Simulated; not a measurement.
# AlSiH₃ (triplet): correlated methods under varied settings, part 2 of 2

Gaussian basis; the settings change from run to run. The steps go on from the part before.

## 7. BCCD on UHF/6-31G

Input file in.yaml:

```yaml
crystal:
  periodic: [false, false, false]
  atoms:
    - {symbol: Si, position_ang: [0.000000, -0.088069, 1.200716]}
    - {symbol: Al, position_ang: [0.000000, 0.045214, -1.184371]}
    - {symbol: H, position_ang: [0.000000, 1.090439, 2.125646]}
    - {symbol: H, position_ang: [0.000000, 1.468638, -1.885604]}
    - {symbol: H, position_ang: [0.000000, -1.315430, -1.992670]}
basis:
  gaussian: {orbitals: 6-31G}
magnetization: {spin_polarized: true, initial_magnetization: 2}
correlation: {method: bccd, electrons: outside_noble_gas}
```

Launch:

```bash
> dft run in.yaml --threads 1 --pin off --events-out ev --progress --plain --max-ram 2393MiB
```

Log:

```text
Functional definition: HF
  name "HF"
  cite "Fock, Z. Phys. 61, 126 (1930) doi:10.1007/BF01340294"
  parent pbe
  exchange = exact_x
  correlation = 0
374 factors; integrals over basis functions are off by at most 2.0e-4 eV
mean field evaluation 1: about -14487.8211 eV, gradient 6.4e0 eV
mean field evaluation 2: about -14487.8252 eV, gradient 6.4e0 eV
mean field evaluation 4: about -14488.6617 eV, gradient 9.3e-1 eV
mean field evaluation 8: about -14488.7046 eV, gradient 3.0e-3 eV
mean field evaluation 16: about -14488.6984 eV, gradient 1.8e-1 eV
mean field -14488.70464496 eV, -532.4500749057 hartree, gradient 4.5e-6 eV, S^2 2.010198; 0 other end points of the search recorded, 0 dependent functions left out
10 core orbitals not correlated: weight in the atoms' cores, before any rotation towards them, 1.000 or more for the frozen orbitals, at most 0.000 for the correlated occupied ones
reference -14488.70464496 eV, -532.4500749057 hartree; 6, 4 occupied and 16, 18 virtual orbitals, 374 factors
second order -1.78066243 eV of doubles, -0.00000000 eV of singles
cycle   1  -2.24846886 eV  change   -4.7e-1 eV  update   6.4e-2
cycle   2  -2.48538152 eV  change   -2.4e-1 eV  update   2.9e-2
cycle   3  -2.49553258 eV  change   -1.0e-2 eV  update   1.0e-2
cycle   4  -2.49561062 eV  change   -7.8e-5 eV  update   4.4e-3
cycle   5  -2.49493990 eV  change    6.7e-4 eV  update   1.8e-3
cycle   6  -2.49449150 eV  change    4.5e-4 eV  update   6.1e-4
cycle   7  -2.49464852 eV  change   -1.6e-4 eV  update   2.5e-4
cycle   8  -2.49469309 eV  change   -4.5e-5 eV  update   1.1e-4
cycle   9  -2.49461460 eV  change    7.8e-5 eV  update   4.2e-5
cycle  10  -2.49462517 eV  change   -1.1e-5 eV  update   1.6e-5
cycle  11  -2.49462767 eV  change   -2.5e-6 eV  update   6.2e-6
Total energy: -14491.19927263 eV, -532.5417507815 hartree
```

It took 0.84 s on 1 thread of Arm Neoverse N1, shared host.

From the report: ⟨S²⟩ of the determinant 2.010 (pure triplet: 2.00); correlation -2.4946 eV; largest double amplitude 0.03.

## 8. CASSCF(8,6)/STO-3G

Changes to in.yaml since step 7:

```diff
@@ -9,4 +9,5 @@
 basis:
-  gaussian: {orbitals: 6-31G}
-magnetization: {spin_polarized: true, initial_magnetization: 2}
-correlation: {method: bccd, electrons: outside_noble_gas}
+  gaussian: {orbitals: STO-3G}
+magnetization: {spin_polarized: false, initial_magnetization: 2}
+correlation: {active_space: {window: {electrons: 8, orbitals: 6}}}
+output: {forces: true}
```

Same command.

Log:

```text
Functional definition: HF
  name "HF"
  cite "Fock, Z. Phys. 61, 126 (1930) doi:10.1007/BF01340294"
  parent pbe
  exchange = exact_x
  correlation = 0
223 factors; integrals over basis functions are off by at most 4.9e-5 eV
mean field evaluation 1: about -14318.4690 eV, gradient 1.2e1 eV
mean field evaluation 2: about -14318.4740 eV, gradient 1.2e1 eV
mean field evaluation 4: about -14319.8164 eV, gradient 1.2e0 eV
mean field evaluation 8: about -14319.8407 eV, gradient 1.0e-2 eV
mean field -14319.84074031 eV, -526.2444408697 hartree, gradient 1.6e-6 eV, S^2 2.000000; 0 other end points of the search recorded, 0 dependent functions left out
reference -14319.84074031 eV, -526.2444408697 hartree; 16, 14 occupied and 5, 7 virtual orbitals, 223 factors
state -14320.39715643 eV, -526.2648887849 hartree
2 active orbitals were swapped for others, from the solution at -14320.31593857 eV, -526.2619040837 hartree to that at -14320.39715643 eV, -526.2648887849 hartree; typed "places" are swapped only where nearly empty or full, and so, without "given_window_search", are "orbital_numbers", "shells" and a window whose orbitals a file names under [Active]
1 active orbitals were swapped for others, from the solution at -14320.31593857 eV, -526.2619040837 hartree to that at -14320.32286847 eV, -526.2621587527 hartree; typed "places" are swapped only where nearly empty or full, and so, without "given_window_search", are "orbital_numbers", "shells" and a window whose orbitals a file names under [Active]
the calculation of the forces begins
Total energy: -14320.39715643 eV, -526.2648887849 hartree
Atom 0 at     0.000000    -0.088069     1.200716 Å, force    -0.000000     0.375650    -1.528291 eV/Å
Atom 1 at     0.000000     0.045214    -1.184371 Å, force     0.000000     0.184171     0.428790 eV/Å
Atom 2 at     0.000000     1.090439     2.125646 Å, force     0.000000    -0.449150    -0.726185 eV/Å
Atom 3 at     0.000000     1.468638    -1.885604 Å, force    -0.000000    -2.170055     0.828219 eV/Å
Atom 4 at     0.000000    -1.315430    -1.992670 Å, force     0.000000     2.059384     0.997466 eV/Å
Dipole moment:     0.000000    -0.111295    -0.089983 e Å
```

It took 2.1 s on 1 thread of Arm Neoverse N1, shared host.

From the report: 225 determinants; active occupations 2.00, 2.00, 1.97, 1.00, 1.00, 0.03.

## 9. CCSDT on UHF/6-31G

Changes to in.yaml since step 8:

```diff
@@ -9,5 +9,6 @@
 basis:
-  gaussian: {orbitals: STO-3G}
-magnetization: {spin_polarized: false, initial_magnetization: 2}
-correlation: {active_space: {window: {electrons: 8, orbitals: 6}}}
+  gaussian: {orbitals: 6-31G}
+magnetization: {spin_polarized: true, initial_magnetization: 2}
+correlation: {method: ccsdt, electrons: valence}
+scf: {lower_state_search: off}
 output: {forces: true}
```

Launched as before.

Log:

```text
Functional definition: HF
  name "HF"
  cite "Fock, Z. Phys. 61, 126 (1930) doi:10.1007/BF01340294"
  parent pbe
  exchange = exact_x
  correlation = 0
these checks for a lower state are left out or cut short: starts, cluster_reference, orbital_swaps, neighbouring_geometries, increment
678 factors; integrals over basis functions are off by at most 1.1e-7 eV
mean field evaluation 1: about -14487.8208 eV, gradient 6.4e0 eV
mean field evaluation 2: about -14487.8252 eV, gradient 6.4e0 eV
mean field evaluation 4: about -14488.6620 eV, gradient 9.3e-1 eV
mean field evaluation 8: about -14488.7048 eV, gradient 3.0e-3 eV
mean field -14488.70478018 eV, -532.4500798747 hartree, gradient 5.3e-6 eV, S^2 2.010198; 0 other end points of the search recorded, 0 dependent functions left out
10 core orbitals not correlated: weight in the atoms' cores, before any rotation towards them, 1.000 or more for the frozen orbitals, at most 0.000 for the correlated occupied ones
reference -14488.70478018 eV, -532.4500798747 hartree; 6, 4 occupied and 16, 18 virtual orbitals, 678 factors
second order -1.78068494 eV of doubles, -0.00000000 eV of singles
cycle   1  -2.23997439 eV  change   -4.6e-1 eV  update   6.7e-2
cycle   2  -2.52768899 eV  change   -2.9e-1 eV  update   3.2e-2
cycle   3  -2.55447492 eV  change   -2.7e-2 eV  update   1.2e-2
cycle   4  -2.56006469 eV  change   -5.6e-3 eV  update   5.9e-3
cycle   5  -2.55948959 eV  change    5.8e-4 eV  update   2.7e-3
cycle   6  -2.55923218 eV  change    2.6e-4 eV  update   1.1e-3
cycle   7  -2.55943471 eV  change   -2.0e-4 eV  update   5.0e-4
cycle   8  -2.55955588 eV  change   -1.2e-4 eV  update   2.0e-4
cycle   9  -2.55951278 eV  change    4.3e-5 eV  update   9.9e-5
cycle  10  -2.55948892 eV  change    2.4e-5 eV  update   4.0e-5
cycle  11  -2.55949990 eV  change   -1.1e-5 eV  update   1.9e-5
cycle  12  -2.55950267 eV  change   -2.8e-6 eV  update   7.6e-6
cycle  13  -2.55950648 eV  change   -3.8e-6 eV  update   3.2e-6
cycle  14  -2.55950519 eV  change    1.3e-6 eV  update   1.4e-6
cycle  15  -2.55950377 eV  change    1.4e-6 eV  update   6.9e-7
cycle  16  -2.55950344 eV  change    3.4e-7 eV  update   2.9e-7
the calculation of the forces begins
Total energy: -14491.26428361 eV, -532.5441398911 hartree
Atom 0 at     0.000000    -0.088069     1.200716 Å, force     0.000000    -0.423333     0.240390 eV/Å
Atom 1 at     0.000000     0.045214    -1.184371 Å, force    -0.000000    -0.015467    -0.075850 eV/Å
Atom 2 at     0.000000     1.090439     2.125646 Å, force    -0.000000     0.417728     0.367931 eV/Å
Atom 3 at     0.000000     1.468638    -1.885604 Å, force     0.000000     0.451888    -0.241620 eV/Å
Atom 4 at     0.000000    -1.315430    -1.992670 Å, force     0.000000    -0.430816    -0.290851 eV/Å
Dipole moment:    -0.000000     0.013850    -0.027457 e Å
Checks for a lower state left out: starts, cluster_reference, orbital_swaps, neighbouring_geometries, increment
```

Wall time 16 s (1 thread of Arm Neoverse N1, shared host).

From the report: ⟨S²⟩ of the determinant 2.010 (pure triplet: 2.00); correlation -2.5595 eV; T1 0.019; largest double amplitude 0.04.

## 10. CASSCF(10,6)/6-31G*

Changes to in.yaml since step 9:

```diff
@@ -9,6 +9,5 @@
 basis:
-  gaussian: {orbitals: 6-31G}
-magnetization: {spin_polarized: true, initial_magnetization: 2}
-correlation: {method: ccsdt, electrons: valence}
-scf: {lower_state_search: off}
+  gaussian: {orbitals: "6-31G*"}
+magnetization: {spin_polarized: false, initial_magnetization: 2}
+correlation: {active_space: {window: {electrons: 10, orbitals: 6}}}
 output: {forces: true}
```

Same command.

Log:

```text
Functional definition: HF
  name "HF"
  cite "Fock, Z. Phys. 61, 126 (1930) doi:10.1007/BF01340294"
  parent pbe
  exchange = exact_x
  correlation = 0
426 factors; integrals over basis functions are off by at most 1.2e-3 eV
mean field evaluation 1: about -14488.7839 eV, gradient 9.4e0 eV
mean field evaluation 2: about -14488.8046 eV, gradient 9.5e0 eV
mean field evaluation 4: about -14489.7828 eV, gradient 9.0e-1 eV
mean field evaluation 8: about -14489.8092 eV, gradient 1.5e-1 eV
mean field -14489.80985638 eV, -532.4906906759 hartree, gradient 5.2e-6 eV, S^2 2.000000; 0 other end points of the search recorded, 0 dependent functions left out
reference -14489.80985638 eV, -532.4906906759 hartree; 16, 14 occupied and 28, 30 virtual orbitals, 426 factors
state -14489.81061989 eV, -532.4907187347 hartree
the calculation of the forces begins
Total energy: -14489.81061989 eV, -532.4907187347 hartree
Atom 0 at     0.000000    -0.088069     1.200716 Å, force     0.000000     0.181590     0.443346 eV/Å
Atom 1 at     0.000000     0.045214    -1.184371 Å, force    -0.000000     0.073405    -0.189346 eV/Å
Atom 2 at     0.000000     1.090439     2.125646 Å, force    -0.000000    -0.221405    -0.199929 eV/Å
Atom 3 at     0.000000     1.468638    -1.885604 Å, force     0.000000    -0.076149    -0.030984 eV/Å
Atom 4 at     0.000000    -1.315430    -1.992670 Å, force     0.000000     0.042559    -0.023088 eV/Å
Dipole moment:     0.000000    -0.016827    -0.071422 e Å
```

It took 5 s on 1 thread of Arm Neoverse N1, shared host.

From the report: 36 determinants; active occupations 2.00, 2.00, 2.00, 2.00, 1.00, 1.00.

## 11. All runs side by side

Where basis and cores are those of an earlier UCCSDT(Q)/cc-pVDZ run (-14495.5537 eV), and the state is the same kind, the miss against it is given.

```
                                    level         correlated  functions  energy (eV)  from UCCSDT(Q) (meV)    time
CASCI(2,4)/6-31G (mean of several states)                            32  -14486.2984                         0.6 s
                       BCCD on ROHF/6-31G  outside noble gas         32  -14491.1992                        0.93 s
                      BCCD on UHF/cc-pVDZ  outside noble gas         51  -14495.3982                 155.6     6 s
                            CISDTQ/STO-3G            valence         21  -14321.9354                         1.3 s
                                HF/6-31G*                            44  -14489.8099                         1.3 s
                        BCCD on UHF/6-31G  outside noble gas         32  -14491.1993                        0.84 s
                       CASSCF(8,6)/STO-3G                            21  -14320.3972                         2.1 s
                       CCSDT on UHF/6-31G            valence         32  -14491.2643                          16 s
                      CASSCF(10,6)/6-31G*                            44  -14489.8106                           5 s
```

## 12. Summary of results

What follows sums up all 2 parts.

```
quantity                                             value
    runs                                                 9
quickest  CASCI(2,4)/6-31G (mean of several states), 0.6 s
 slowest                          CCSDT on UHF/6-31G, 16 s
```

**Reading.** Total energies in different bases, with other cores or another treatment of relativity can't be set against each other. CCSDT on UHF/6-31G took 27 times as long as CASCI(2,4)/6-31G (mean of several states); the jobs differ in more than the method.
